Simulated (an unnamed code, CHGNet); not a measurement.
2H MoTe2: properties by level of theory

Reference values: lattice constant a 3.518 Å (measured, 300 K, not corrected to a static lattice; as tabulated in arXiv:1605.07067); lattice parameter c 13.974 Å (measured, 300 K, no zero-point or thermal correction; as tabulated in arXiv:1605.07067).

```tsv
level (code)	equilibrium lattice constant a (Å)	lattice parameter c (Å)
CHGNet 0.3.0	3.552	15.076
LDA (unnamed code)	3.473	13.772
revPBE (unnamed code)	3.581	20.187
PBE-D4 (unnamed code)	3.501	13.730
r²SCAN+SOC (unnamed code)	3.565	14.713
```

Differences from the reference values (errors of the level alone only where the reference is corrected to a static lattice):

```csv
level,lattice constant a (%),lattice parameter c (%)
CHGNet 0.3.0,+0.97,+7.89
LDA,-1.28,-1.45
revPBE,+1.79,+44
PBE-D4,-0.48,-1.75
r²SCAN+SOC,+1.34,+5.29
```

Nearest: lattice constant a, not ranked (reference at room or unstated temperature); lattice parameter c, not ranked (reference at room or unstated temperature).

Machine-learned potentials (CHGNet 0.3.0) are trained on DFT data: a solid inside that data is no test of them.

Caveats: LDA has no dispersion term either, though it tends to give short spacings of layers, chains or molecules (LDA); for a layered or molecular solid the relaxed cell lies over 5 % above the published volume, where the minimum can be shallow (revPBE, r²SCAN+SOC); the cell comes from a level without a dispersion term, which matters for the spacing of layers, chains or molecules (revPBE, r²SCAN+SOC). The unnamed code's density-functional and Hartree–Fock values are scalar-relativistic unless marked +SOC, with PAW data made under PBE.

Differences are worked out from the printed values.

Computed values are for the static lattice.

The unnamed code is an electronic-structure program.
